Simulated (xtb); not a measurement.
xtb input (GFN2-xTB):

```bash
xtb mol.xyz --gfn 2 --ohess tight --chrg 1 --uhf 0
```
mol.xyz:
```
7

C      0.84041164    -0.07137028    -0.01625532
C     -0.54774886     0.18793633    -0.01096327
H      1.56658946     0.71722015    -0.05628777
H      1.19688245    -1.10432306     0.06312767
H     -1.01980816    -0.33709652     0.88248662
H     -0.85225344     1.16762267    -0.17357506
H     -1.04868484    -0.50261308    -0.68971771
```

Output:

```
-----------------------------------------------------------
     |                   =====================                   |
     |                           x T B                           |
     |                   =====================                   |
     |                         S. Grimme                         |
     |          Mulliken Center for Theoretical Chemistry        |
     |                    University of Bonn                     |
      -----------------------------------------------------------

   xtb is free software: you can redistribute it and/or modify it under
   the terms of the GNU Lesser General Public License as published by
   the Free Software Foundation, either version 3 of the License, or
   (at your option) any later version.

   xtb is distributed in the hope that it will be useful,
   but WITHOUT ANY WARRANTY; without even the implied warranty of
   MERCHANTABILITY or FITNESS FOR A PARTICULAR PURPOSE.  See the
   GNU Lesser General Public License for more details.

   Cite this work as:
   * C. Bannwarth, E. Caldeweyher, S. Ehlert, A. Hansen, P. Pracht,
     J. Seibert, S. Spicher, S. Grimme, WIREs Comput. Mol. Sci., 2020, 11,
     e01493. DOI: 10.1002/wcms.1493

   for GFN2-xTB:
   * C. Bannwarth, S. Ehlert and S. Grimme., J. Chem. Theory Comput., 2019,
     15, 1652-1671. DOI: 10.1021/acs.jctc.8b01176
   for GFN1-xTB:
   * S. Grimme, C. Bannwarth, P. Shushkov, J. Chem. Theory Comput., 2017,
     13, 1989-2009. DOI: 10.1021/acs.jctc.7b00118
   for GFN0-xTB:
   * P. Pracht, E. Caldeweyher, S. Ehlert, S. Grimme, ChemRxiv, 2019, preprint.
     DOI: 10.26434/chemrxiv.8326202.v1
   for GFN-FF:
   * S. Spicher and S. Grimme, Angew. Chem. Int. Ed., 2020, 59, 15665-15673.
     DOI: 10.1002/anie.202004239

   for ALPB and GBSA implicit solvation:
   * S. Ehlert, M. Stahn, S. Spicher, S. Grimme, J. Chem. Theory Comput.,
     2021, 17, 4250-4261. DOI: 10.1021/acs.jctc.1c00471

   for ddCOSMO and CPCM-X implicit solvation:
   * M. Stahn, S. Ehlert, S. Grimme, J. Phys. Chem. A,
     2023, XX, XXXX-XXXX. DOI: 10.1021/acs.jpca.3c04382

   for DFT-D4:
   * E. Caldeweyher, C. Bannwarth and S. Grimme, J. Chem. Phys., 2017,
     147, 034112. DOI: 10.1063/1.4993215
   * E. Caldeweyher, S. Ehlert, A. Hansen, H. Neugebauer, S. Spicher,
     C. Bannwarth and S. Grimme, J. Chem. Phys., 2019, 150, 154122.
     DOI: 10.1063/1.5090222
   * E. Caldeweyher, J.-M. Mewes, S. Ehlert and S. Grimme, Phys. Chem. Chem. Phys.
     2020, 22, 8499-8512. DOI: 10.1039/D0CP00502A

   for sTDA-xTB:
   * S. Grimme and C. Bannwarth, J. Chem. Phys., 2016, 145, 054103.
     DOI: 10.1063/1.4959605

   in the mass-spec context:
   * V. Asgeirsson, C. Bauer and S. Grimme, Chem. Sci., 2017, 8, 4879.
[...]
      molecular mass/u    :       29.0611755
   center of mass at/Å    :        0.1120164       0.0344544      -0.0046648
  moments of inertia/u·Å² :        0.4859072E+01   0.1980497E+02   0.2209665E+02
rotational constants/cm⁻¹ :        0.3469311E+01   0.8511821E+00   0.7629043E+00

 * 6 selected distances

     #   Z          #   Z                                           value/Å
     1   6 C        2   6 C                                       1.3859281 (max)
     1   6 C        3   1 H                                       1.0875474
     1   6 C        4   1 H                                       1.0872423 (min)
     2   6 C        5   1 H                                       1.1145894
     2   6 C        6   1 H                                       1.0886801
     2   6 C        7   1 H                                       1.1145871

 * 2 distinct bonds (by element types)

   Z      Z             #   av. dist./Å        max./Å        min./Å
   1 H    6 C           5     1.0985292     1.1145894     1.0872423
   6 C    6 C           1     1.3859281     1.3859281     1.3859281

           -------------------------------------------------
          |               Frequency Printout                |
           -------------------------------------------------
 projected vibrational frequencies (cm⁻¹)
eigval :       -0.00    -0.00     0.00     0.00     0.00     0.00
eigval :      297.10   627.09   815.53  1010.65  1056.70  1100.02
eigval :     1228.36  1271.36  1333.82  1489.39  2678.89  2797.49
eigval :     3006.68  3030.83  3049.60
 reduced masses (amu)
   1:  7.55   2:  9.54   3:  7.91   4:  9.33   5:  6.87   6:  4.33   7:  1.84   8:  1.62
   9:  1.49  10:  4.38  11:  2.95  12:  4.31  13:  1.93  14:  3.92  15:  2.19  16:  8.14
  17:  1.75  18:  1.64  19:  1.54  20:  2.02  21:  1.94
 IR intensities (km·mol⁻¹)
   1: 16.52   2: 17.02   3: 20.02   4: 15.87   5: 17.12   6: 26.52   7:150.89   8: 24.74
   9: 41.08  10:  6.61  11:358.70  12: 37.37  13: 61.89  14:  7.06  15: 38.69  16: 27.24
  17:150.18  18: 96.30  19: 28.96  20: 16.40  21: 37.45
 Raman intensities (Ä⁴*amu⁻¹)
   1:  0.00   2:  0.00   3:  0.00   4:  0.00   5:  0.00   6:  0.00   7:  0.00   8:  0.00
Molecule has the following symmetry elements: (sigma)
It seems to be the Cs point group
   9:  0.00  10:  0.00  11:  0.00  12:  0.00  13:  0.00  14:  0.00  15:  0.00  16:  0.00
  17:  0.00  18:  0.00  19:  0.00  20:  0.00  21:  0.00
 output can be read by thermo (or use thermo option).
 writing <g98.out> molden fake output.
 recommended (thermochemical) frequency scaling factor: 1.0
           -------------------------------------------------
          |             Thermodynamic Functions             |
           -------------------------------------------------

cs  symmetry found (for desy threshold:  0.10E+00) used in thermo

          ...................................................
          :                      SETUP                      :
          :.................................................:
          :  # frequencies                          15      :
          :  # imaginary freq.                       0      :
          :  linear?                             false      :
          :  only rotor calc.                    false      :
          :  symmetry                               cs      :
          :  rotational number                       1      :
          :  scaling factor                  1.0000000      :
          :  rotor cutoff                   50.0000000 cm⁻¹ :
          :  imag. cutoff                  -20.0000000 cm⁻¹ :
          :.................................................:

    mode    ω/cm⁻¹     T·S(HO)/kcal·mol⁻¹    T·S(FR)/kcal·mol⁻¹   T·S(vib)
   ------------------------------------------------------------------------
       1    297.10    -0.42731 ( 99.92%)    -0.52756 (  0.08%)    -0.42739
   ------------------------------------------------------------------------

   temp. (K)  partition function   enthalpy   heat capacity  entropy
                                   cal/mol     cal/K/mol   cal/K/mol   J/K/mol
 298.15  VIB   1.44                  486.833      4.806      2.364
         ROT  0.352E+04              888.752      2.981     19.211
         INT  0.509E+04             1375.585      7.786     21.575
         TR   0.152E+27             1481.254      4.968     36.018
         TOT                        2856.8391    12.7546    57.5928   240.9684

       T/K    H(0)-H(T)+PV         H(T)/Eh          T*S/Eh         G(T)/Eh
   ------------------------------------------------------------------------
    298.15    0.455266E-02    0.610364E-01    0.273642E-01    0.336722E-01
   ------------------------------------------------------------------------

         :::::::::::::::::::::::::::::::::::::::::::::::::::::
         ::                  THERMODYNAMIC                  ::
         :::::::::::::::::::::::::::::::::::::::::::::::::::::
         :: total free energy          -6.243286883828 Eh   ::
         ::.................................................::
         :: total energy               -6.276959114327 Eh   ::
         :: zero point energy           0.056483780537 Eh   ::
         :: G(RRHO) w/o ZPVE           -0.022811550037 Eh   ::
         :: G(RRHO) contrib.            0.033672230499 Eh   ::
         :::::::::::::::::::::::::::::::::::::::::::::::::::::

optimized geometry written to: xtbopt.xyz

           -------------------------------------------------
          | TOTAL ENERGY               -6.276959114327 Eh   |
          | TOTAL ENTHALPY             -6.215922670840 Eh   |
          | TOTAL FREE ENERGY          -6.243286883828 Eh   |
          | GRADIENT NORM               0.000091886181 Eh/α |
          | HOMO-LUMO GAP               2.688822023080 eV   |
           -------------------------------------------------

------------------------------------------------------------------------
------------------------------------------------------------------------
 total:
 SCF:
 ANC optimizer:
Note: The following floating-point exceptions are signalling: IEEE_DENORMAL
normal termination of xtb
 analytical hessian:
```
